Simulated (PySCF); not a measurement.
# BN (triplet): changing the method, part 3 of 3

PySCF 2.14.0; each run moves one setting of the base script, with the edits that it forces. Earlier steps stand in the parts before.

## Step 6: B3lyp

Variant 4 changes functional: camb3lyp → b3lyp.

input.py

```python
from pyscf import gto, dft

mol = gto.M(
    atom='B 0 0 0; N 0 0 1.323',
    basis='aug-cc-pvdz',
    charge=0,
    spin=2,
    verbose=4,
)
mf = dft.ROKS(mol, xc='b3lyp')
mf.kernel()
mf.analyze()
print('orbital energies (hartree):', mf.mo_energy[..., max(0, mol.nelec[1]-3):mol.nelec[0]+3].round(4))
```

Run with:

```
$ OMP_NUM_THREADS=1 python input.py
```

Log:

```text
PySCF version 2.14.0

[INPUT] verbose = 4
[INPUT] num. atoms = 2
[INPUT] num. electrons = 12
[INPUT] charge = 0
[INPUT] spin (= nelec alpha-beta = 2S) = 2
[INPUT] symmetry False subgroup None
[INPUT] Mole.unit = angstrom
[INPUT] Symbol           X                Y                Z      unit          X                Y                Z       unit  Magmom
[INPUT]  1 B      0.000000000000   0.000000000000   0.000000000000 AA    0.000000000000   0.000000000000   0.000000000000 Bohr   0.0
[INPUT]  2 N      0.000000000000   0.000000000000   1.323000000000 AA    0.000000000000   0.000000000000   2.500107662800 Bohr   0.0

nuclear repulsion = 13.9993971142857
number of shells = 16
number of NR pGTOs = 70
number of NR cGTOs = 46
basis = aug-cc-pvdz
ecp = {}

******** <class 'pyscf.dft.roks.ROKS'> ********
method = ROKS
initial guess = minao
damping factor = 0
level_shift factor = 0
DIIS = <class 'pyscf.scf.diis.CDIIS'>
diis_start_cycle = 1
diis_space = 8
diis_damp = 0
SCF conv_tol = 1e-09
SCF conv_tol_grad = None
SCF max_cycles = 50
direct_scf = True
direct_scf_tol = 1e-13
num. doubly occ = 5  num. singly occ = 2
XC library pyscf.dft.libxc version 7.0.0
    S. Lehtola, C. Steigemann, M. J.T. Oliveira, and M. A.L. Marques.,  SoftwareX 7, 1–5 (2018)
XC functionals = b3lyp
    P. J. Stephens, F. J. Devlin, C. F. Chabalowski, and M. J. Frisch.,  J. Phys. Chem. 98, 11623 (1994)
radial grids:
    Treutler-Ahlrichs [JCP 102, 346 (1995); DOI:10.1063/1.469408] (M4) radial grids

becke partition: Becke, JCP 88, 2547 (1988); DOI:10.1063/1.454033
pruning grids: <function nwchem_prune>
grids dens level: 3
symmetrized grids: False
atomic radii adjust function: <function treutler_atomic_radii_adjust>
small_rho_cutoff = 0
Set gradient conv threshold to 3.16228e-05
tot grids = 27952
init E= -79.4722952384503
  HOMO = -0.234608823922579  LUMO = -0.0200885472368222  gap/eV = 5.83739
cycle= 1 E= -79.4007869506603  delta_E= 0.0715  |g|= 0.233  |ddm|= 1.19
  HOMO = -0.26086128957491  LUMO = -0.0253358856764794  gap/eV = 6.40897
cycle= 2 E= -79.1268522218714  delta_E= 0.274  |g|= 0.878  |ddm|= 0.716
  HOMO = -0.26696139590344  LUMO = -0.0252584135827516  gap/eV = 6.57707
cycle= 3 E= -79.4249067202178  delta_E= -0.298  |g|= 0.0516  |ddm|= 0.615
  HOMO = -0.249414916250693  LUMO = -0.015797238311017  gap/eV = 6.35706
cycle= 4 E= -79.4257313770605  delta_E= -0.000825  |g|= 0.0266  |ddm|= 0.0458
  HOMO = -0.250795149519603  LUMO = -0.0171796846603654  gap/eV = 6.35700
cycle= 5 E= -79.4260599193162  delta_E= -0.000329  |g|= 0.0051  |ddm|= 0.0246
  HOMO = -0.251078083615953  LUMO = -0.0172088379781924  gap/eV = 6.36391
cycle= 6 E= -79.4260733320447  delta_E= -1.34e-05  |g|= 0.000388  |ddm|= 0.0058
  HOMO = -0.25095458809923  LUMO = -0.0171247862610005  gap/eV = 6.36283
cycle= 7 E= -79.426073639803  delta_E= -3.08e-07  |g|= 0.000114  |ddm|= 0.00141
  HOMO = -0.250978332460321  LUMO = -0.0171130666220658  gap/eV = 6.36380
cycle= 8 E= -79.4260736525862  delta_E= -1.28e-08  |g|= 1.36e-05  |ddm|= 0.000234
  HOMO = -0.250972884006458  LUMO = -0.0171092769190314  gap/eV = 6.36375
cycle= 9 E= -79.4260736527849  delta_E= -1.99e-10  |g|= 1.36e-06  |ddm|= 3.97e-05
  HOMO = -0.250972710377288  LUMO = -0.0171091124413454  gap/eV = 6.36375
Extra cycle  E= -79.4260736527831  delta_E= 1.76e-12  |g|= 3.44e-06  |ddm|= 3.94e-06
converged SCF energy = -79.4260736527831
**** SCF Summaries ****
Total Energy =                         -79.426073652783131
Nuclear Repulsion Energy =              13.999397114285713
One-electron Energy =                 -134.322722587652237
Two-electron Energy =                   40.897251820583385
Two-electron Coulomb Energy =           51.714417651831660
DFT Exchange-Correlation Energy =      -10.817165831248277
HOMO-LUMO gap [eV] =                     6.363752639461010
**** MO energy ****
                Roothaan           | alpha              | beta
MO #1   energy= -14.3817282262555  | -14.3894167234458  | -14.3740397290694  occ= 2
MO #2   energy= -6.84880127704999  | -6.85651432998716  | -6.84108822418132  occ= 2
MO #3   energy= -0.825026018129944 | -0.854953521485416 | -0.795098514686801 occ= 2
MO #4   energy= -0.38563480314498  | -0.407977758530789 | -0.363291886588438 occ= 2
MO #5   energy= -0.319095788645375 | -0.329531590328654 | -0.308659986961747 occ= 2
MO #6   energy= -0.28661736601493  | -0.370658717520455 | -0.202576171176114 occ= 1
MO #7   energy= -0.250972710377288 | -0.336192208744241 | -0.16575309094491  occ= 1
MO #8   energy= -0.0171091124413454 | -0.0461037852279961 | 0.0118856678662409 occ= 0
MO #9   energy= -0.016517418188975 | -0.0287657157773112 | -0.00426912059827697 occ= 0
MO #10  energy= 0.0189771246342367 | 0.0149808781685199 | 0.0229733512483085 occ= 0
MO #11  energy= 0.0248605059904157 | 0.0223947958735578 | 0.0273262124279448 occ= 0
MO #12  energy= 0.0404023671928625 | 0.0366638590790233 | 0.0441408753065529 occ= 0
MO #13  energy= 0.0404287601843331 | 0.0320814102953721 | 0.0487761096146675 occ= 0
MO #14  energy= 0.124411988981662  | 0.121085706403527  | 0.127738254618487  occ= 0
MO #15  energy= 0.1392288464061    | 0.134871883805105  | 0.143585833629927  occ= 0
MO #16  energy= 0.140678998112543  | 0.140035528227342  | 0.141322468001018  occ= 0
MO #17  energy= 0.157945198273325  | 0.152204060364417  | 0.163686336619763  occ= 0
MO #18  energy= 0.176465245281533  | 0.173646279032152  | 0.179284211531144  occ= 0
MO #19  energy= 0.178026478913125  | 0.174285758506287  | 0.181767199143394  occ= 0
MO #20  energy= 0.244866031206736  | 0.235185689675178  | 0.254546381494875  occ= 0
MO #21  energy= 0.267400174527764  | 0.25605459806819   | 0.278745759998662  occ= 0
MO #22  energy= 0.268670979227166  | 0.264048458801008  | 0.273293499653293  occ= 0
MO #23  energy= 0.352241683195385  | 0.344334975873421  | 0.360148387485416  occ= 0
MO #24  energy= 0.376724867559199  | 0.366008201575508  | 0.387441529986392  occ= 0
MO #25  energy= 0.379214256809315  | 0.374449931147035  | 0.383978582471596  occ= 0
MO #26  energy= 0.519384493456441  | 0.489529495597659  | 0.549239447280342  occ= 0
MO #27  energy= 0.592010079227348  | 0.578718859603666  | 0.605301297166843  occ= 0
MO #28  energy= 0.599172883777007  | 0.590258658519273  | 0.608087109034776  occ= 0
MO #29  energy= 0.601929890326569  | 0.595118219501033  | 0.608741560038043  occ= 0
MO #30  energy= 0.712203312137592  | 0.694249178120391  | 0.730157452065695  occ= 0
MO #31  energy= 0.719484206293185  | 0.711853789782318  | 0.72711462280406   occ= 0
MO #32  energy= 0.867805400891672  | 0.851052537303597  | 0.884558264479857  occ= 0
MO #33  energy= 0.869272492455202  | 0.851016157396392  | 0.887528826530066  occ= 0
MO #34  energy= 0.902566279430901  | 0.889996605771862  | 0.915135953233062  occ= 0
MO #35  energy= 0.9950793158165    | 0.96116398271762   | 1.02899466051964   occ= 0
MO #36  energy= 1.00119839670038   | 0.98798574765541   | 1.01441104574531   occ= 0
MO #37  energy= 1.13744780647833   | 1.11398440566992   | 1.16091120880125   occ= 0
MO #38  energy= 1.1443673898156    | 1.13291066377061   | 1.15582411586058   occ= 0
MO #39  energy= 1.27916752825026   | 1.25562250408972   | 1.30271255217182   occ= 0
MO #40  energy= 1.43368956207224   | 1.42196800566153   | 1.4454111184333    occ= 0
MO #41  energy= 1.93867868750668   | 1.92251260567188   | 1.95484476947661   occ= 0
MO #42  energy= 2.2155659732024    | 2.19216022455104   | 2.23897172185375   occ= 0
MO #43  energy= 2.21806159585722   | 2.19222555900578   | 2.24389763277651   occ= 0
MO #44  energy= 2.28259086811726   | 2.25410321833335   | 2.31107851839247   occ= 0
MO #45  energy= 2.29642916583271   | 2.28768072766308   | 2.30517760400235   occ= 0
MO #46  energy= 2.64989758513107   | 2.63244352093022   | 2.6673516493267    occ= 0
 ** Mulliken pop on meta-lowdin orthogonal AOs  **
 ** Mulliken pop  **
pop of  0 B 1s            1.99970
pop of  0 B 2s            1.09236
pop of  0 B 3s            0.00732
pop of  0 B 4s            0.00045
pop of  0 B 2px           0.29434
pop of  0 B 2py           0.65309
pop of  0 B 2pz           0.70767
pop of  0 B 3px           0.00157
pop of  0 B 3py           0.00131
pop of  0 B 3pz           0.01896
pop of  0 B 4px           0.00001
pop of  0 B 4py           0.00001
pop of  0 B 4pz           0.00018
pop of  0 B 3dxy          0.00000
pop of  0 B 3dyz          0.00547
pop of  0 B 3dz^2         0.00247
pop of  0 B 3dxz          0.00225
pop of  0 B 3dx2-y2       0.00004
pop of  0 B 4dxy          0.00000
pop of  0 B 4dyz          0.00010
pop of  0 B 4dz^2         0.00022
pop of  0 B 4dxz          0.00000
pop of  0 B 4dx2-y2       0.00000
pop of  1 N 1s            1.99993
pop of  1 N 2s            1.63079
pop of  1 N 3s            0.01659
pop of  1 N 4s            0.00167
pop of  1 N 2px           0.71778
pop of  1 N 2py           1.31925
pop of  1 N 2pz           1.50929
pop of  1 N 3px           0.00004
pop of  1 N 3py           0.00056
pop of  1 N 3pz           0.00130
pop of  1 N 4px           0.00010
pop of  1 N 4py           0.00000
pop of  1 N 4pz           0.00025
pop of  1 N 3dxy          0.00000
pop of  1 N 3dyz          0.00226
pop of  1 N 3dz^2         0.01024
pop of  1 N 3dxz          0.00166
pop of  1 N 3dx2-y2       0.00003
pop of  1 N 4dxy          0.00000
pop of  1 N 4dyz          0.00016
pop of  1 N 4dz^2         0.00054
pop of  1 N 4dxz          0.00002
pop of  1 N 4dx2-y2       0.00000
 ** Mulliken atomic charges  **
charge of    0B =      0.21248
charge of    1N =     -0.21248
Dipole moment(X, Y, Z, Debye): -0.00000, -0.00000, -2.12650
orbital energies (hartree): [-0.825  -0.3856 -0.3191 -0.2866 -0.251  -0.0171 -0.0165  0.019 ]
```

Run time: 1.7 s. Hardware: 1 thread of Arm Neoverse V2, shared host.

This run: E(SCF) = -79.426074 Eh, 9 cycles, μ = 2.13 D.

## Step 7: Side by side

This closing draws on all 3 parts.

```
                  run  E(SCF) (hartree)  from base (eV)  cycles  SCF dipole (D)            after the SCF
                 base        -79.378565               0       9            2.27                      n/a
            bhandhlyp        -79.382091  not comparable      10            2.45                      n/a
            SCF alone        -79.378565          0.0000       9            2.27                      n/a
geometry optimisation        -79.378565          0.0000       9             n/a  bond 1.316 Å, -0.002 eV
                b3lyp        -79.426074  not comparable       9            2.13                      n/a
```

SCF columns refer to the geometry typed in the script.

Wall time on 1 thread of Arm Neoverse V2, shared host, start-up included: base 2.1 s; bhandhlyp 1.8 s; SCF alone 2 s; geometry optimisation 7.5 s; b3lyp 1.7 s.

A lower total energy from another functional means nothing by itself. The dearest run is “geometry optimisation”, at 7.5 s against 2.1 s.
